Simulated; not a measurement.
In the unnamed program at the r²SCAN+D4 level (PAW), Au in the fcc (Cu type) structure (Fm-3m) relaxes to a = 4.108 Å. Au has 12 nearest neighbours from 2.91 Å (cuboctahedral).

Electronic character: metallic (no gap).

Measured, for comparison: a (Å) 4.062 [static lattice; 0 K; as given in Daniel Mejia-Rodriguez, S. B. Trickey, Physical review. B. (2018), arXiv:1807.09216] against 4.108. The calculation is for a static lattice.

The cell was relaxed with r²SCAN+D4 under the symmetry of its start. The pairwise dispersion correction was not fitted to metals. Scalar-relativistic: spin–orbit coupling is off unless named, which matters more the heavier the elements.

Potentials: the earlier of the program's two PAW sets. The files were generated under PBE; for other functionals the program regenerates the frozen cores, and for LDA and PBEsol the local potential too.
